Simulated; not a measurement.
# CHAl (singlet): trial inputs and their diagnosis at angle Al1–C2–H3 = 102.8°

2 inputs are run for CHAl (singlet) as typed; the log has to tell whether the result can be used and what must change.

Computed with an electronic-structure code, Gaussian basis. Level: the settings change from run to run.

## (1) The geometry

The geometry derives from a PBE0/def2-TZVP stationary point (not a proven minimum). One angle is set to the value named; bond lengths are kept.

3 atoms, charge 0, spin multiplicity 1.

Atoms are counted from 1 here; the program's logs count them from 0.

Bond lengths: Al1–C2 1.850 Å, C2–H3 1.096 Å. Angles: Al1–C2–H3 102.8°.

## (2) Input 1

in.yaml reads:

```yaml
crystal:
  periodic: [false, false, false]
  atoms:
    - {symbol: Al, position_ang: [0.000000, 0.190946, 0.578271]}
    - {symbol: C, position_ang: [0.000000, -0.466402, -1.151524]}
    - {symbol: H, position_ang: [0.000000, 0.446249, -1.758061]}
basis:
  gaussian: {orbitals: def2-SVP}
magnetization: {spin_polarized: false}
correlation: {method: dmrg, electrons: all, diis_vectors: 1}
```

Command:

```bash
> dft run in.yaml --threads 1 --pin off --events-out ev --progress --plain --max-ram 2393MiB
```

What it wrote:

```text
Error: YAML parse error: error: line 10 column 23: unknown variant `dmrg`, expected one of mp2, rpa, ccsd, ccsd_t, bccd, bccd_t, ccsdt, ccsdt_q, ccsdt_q_b, ccsdtq, fci, sc_nevpt2, fic_nevpt4_sd, fic_mrcisd_q, fic_mrcisd_q_relaxed
  --> <input>:10:23
   |
 8 |   gaussian: {orbitals: def2-SVP}
 9 | magnetization: {spin_polarized: false}
10 | correlation: {method: dmrg, electrons: all, diis_vectors: 1}
   |                       ^ unknown variant `dmrg`, expected one of mp2, rpa, ccsd, ccsd_t, bccd, bccd_t, ccsdt, ccsdt_q, ccsdt_q_b, ccsdtq, fci, sc_nevpt2, fic_nevpt4_sd, fic_mrcisd_q, fic_mrcisd_q_relaxed
```

Run time: 0.03 s. Hardware: 1 thread of Arm Neoverse V1, shared host.

Diagnosis: The run was refused. The method's name isn't one that the program knows. Cure: name one from the list in the message.

## (3) Input 2

in.yaml reads:

```yaml
crystal:
  periodic: [false, false, false]
  atoms:
    - {symbol: Al, position_ang: [0.000000, 0.190946, 0.578271]}
    - {symbol: C, position_ang: [0.000000, -0.466402, -1.151524]}
    - {symbol: H, position_ang: [0.000000, 0.446249, -1.758061]}
basis:
  gaussian: {orbitals: def2-SVPD}
magnetization: {spin_polarized: false}
correlation: {method: ccsd_t, frozen_orbitals: {Al: 0}}
output: {forces: true}
```

Launched as before.

What it wrote:

```text
Functional definition: HF
  name "HF"
  cite "Fock, Z. Phys. 61, 126 (1930) doi:10.1007/BF01340294"
  parent pbe
  exchange = exact_x
  correlation = 0
Error: "frozen_orbitals" has no count for C
```

Run time: 0.03 s. Hardware: 1 thread of Arm Neoverse V1, shared host.

Diagnosis: The run was refused. The frozen-orbital counts are incomplete or too large. Cure: leave frozen_orbitals out, or give each element a count that its core has.

## (4) How the runs ended

| input | level | ended | cause | time |
| --- | --- | --- | --- | --- |
| 1 | 'dmrg'/def2-SVP | refused | the method's name isn't one that the program knows | 0.03 s |
| 2 | CCSD(T) on RHF/def2-SVPD | refused | the frozen-orbital counts are incomplete or too large | 0.03 s |

2 refused.
